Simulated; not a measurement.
hcp Ti, treated with PBE (plane waves, PAW).

Run with plane-wave cutoff 520 eV, 24×24×14 k mesh (along the axes of the cell as run), Fermi–Dirac smearing of 0.029 eV width (chosen automatically), no spin polarisation, scalar-relativistic PAW data made under PBE.

Computed at the level's own relaxed cell.

Elastic tensor (GPa, Voigt notation, ions relaxed):

```
  176.0    82.7    75.3     0.0     0.0     0.0
   82.7   176.0    75.3     0.0     0.0     0.0
   75.3    75.3   189.4     0.0     0.0     0.0
    0.0     0.0     0.0    44.3     0.0     0.0
    0.0     0.0     0.0     0.0    44.3     0.0
    0.0     0.0     0.0     0.0     0.0    46.7
```

Work out the Voigt, Reuss and Hill averages of the bulk and shear moduli, Young's modulus and Poisson's ratio from the printed constants.

K_V = [C11 + C22 + C33 + 2(C12 + C13 + C23)]/9 = [541.4 + 2 × 233.3]/9 = 112.0 GPa. G_V = [541.4 − 233.3 + 3 × 135.3]/15 = 47.6 GPa. From the compliances S = C⁻¹, K_R = 112.0 and G_R = 47.2 GPa. Hill means: K = 112.0, G = 47.4 GPa. E = 9KG/(3K + G) = 125 GPa, ν = (3K − 2G)/(6K + 2G) = 0.31, K/G = 2.36.

Measured, for comparison: elastic constant C11 176 GPa, elastic constant C12 87 GPa, elastic constant C44 51 GPa, elastic constant C33 191 GPa (4 K, not corrected to a static lattice; as tabulated in Ferrari et al. (2019), arXiv:1905.01197). Computed less measured: elastic constant C11 +0.0 %, elastic constant C12 -4.9 %, elastic constant C44 -13 %, elastic constant C33 about -1 %.
